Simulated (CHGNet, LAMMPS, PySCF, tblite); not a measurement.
Ladder of methods for the lattice constant a of diamond-structure Si

Reference value: 5.421 Å (measured, static lattice: zero-point anharmonic expansion removed; as tabulated in Mejia-Rodriguez and Trickey (2018), arXiv:1807.09216).

```json
[
 {"level (code)": "Tersoff Si.tersoff.modc (LAMMPS)", "value (Å)": "5.434"},
 {"level (code)": "GFN2-xTB (tblite)", "value (Å)": "5.390"},
 {"level (code)": "CHGNet-r²SCAN", "value (Å)": "5.441"},
 {"level (code)": "PBE (PySCF)", "value (Å)": "___"},
 {"level (code)": "PBE0 (PySCF)", "value (Å)": "5.442 ± 0.02"},
 {"level (code)": "Hartree–Fock (PySCF)", "value (Å)": "5.507 ± 0.02"},
 {"level (code)": "MP2 (PySCF)", "value (Å)": "___"}
]
```

**Question.** Fill in the missing entries.

**Answer.** 
- PBE (PySCF), value (Å): 5.481 ± 0.02
- MP2 (PySCF), value (Å): 5.403 ± 0.02

Errors against the reference: Tersoff Si.tersoff.modc +0.24 %, GFN2-xTB -0.57 %, CHGNet-r²SCAN +0.37 %, PBE +1.11 %, PBE0 +0.39 %, Hartree–Fock +1.59 %, MP2 -0.33 %.

Leaving aside Tersoff Si.tersoff.modc (such potentials are often fitted to it): Once the reference is moved by up to 0.11 % (a margin picked here for doubts on the reference and the settings) and values within 0.10 % count as equal, the nearest can be MP2 (-0.33 %), CHGNet-r²SCAN (+0.37 %) or PBE0 (+0.39 %). Among them Hartree–Fock (+1.59 %) misses by most. Within 2 %: GFN2-xTB, CHGNet-r²SCAN, PBE, PBE0, Hartree–Fock, MP2.

A ± on a computed value is a rough bar: the spread of its extrapolation, a floor set from checks against published values, or a statistical error. GFN2-xTB: the method was fitted mainly to molecules. GFN2-xTB: the run uses a supercell at the zone centre in place of a k mesh.

Empirical potentials (Tersoff Si.tersoff.modc) are fitted to chosen data: where that held the value shown, agreement is built in, and what lay outside the fit can be far off. Machine-learned potentials (CHGNet-r²SCAN) are trained on DFT data: a solid inside that data is no test of them.

Differences are worked out from the printed values.
